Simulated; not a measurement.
With plane-wave PAW r²SCAN, CaCl2 in the orthorhombic phase (Pnnm; Ca on 2a, Cl on 4g) relaxes to a = 6.251 Å, b = 6.488 Å, c = 4.156 Å. Ca has 6 nearest neighbours from 2.74 Å (octahedral); Cl has 3 nearest neighbours from 2.74 Å (trigonal planar). Against the elements it lies at -2.67 eV/atom, with no fitted shifts.

The Kohn–Sham gap is 6.02 eV (direct). The valence maximum lies at Γ and the conduction minimum at Γ. The screened hybrid HSE06 puts the gap at 7.03 eV. The electron mass is 0.63, 1.2, 1.2 mₑ (principal values).

An equation-of-state fit gives a bulk modulus of 27.7 GPa. Bader charges are Ca +1.62, Cl -0.81 e.

Measured, for comparison: gap (eV) 6.90 [temperature not stated; as given in Andrés Aguado, Andrés Ayuela, José M. López et al., Journal of the Physical Society of Japan (1999), arXiv:cond-mat/9901145] against 6.02; HSE06 7.03. The calculation is for a static lattice.

The first step of the workflow began from a Materials Project structure, measured or hypothetical; the Crystallography Open Database files this formula in space group No. 58, but the cells were not matched. Its standing as an ambient phase is unchecked. The cell was relaxed with r²SCAN under the symmetry of its start; whether a distortion lowers the energy is not shown. The references are the lowest solids computed at this level, not always the standard phases (solids in place of the gases).

Potentials: the later of the program's two PAW sets.
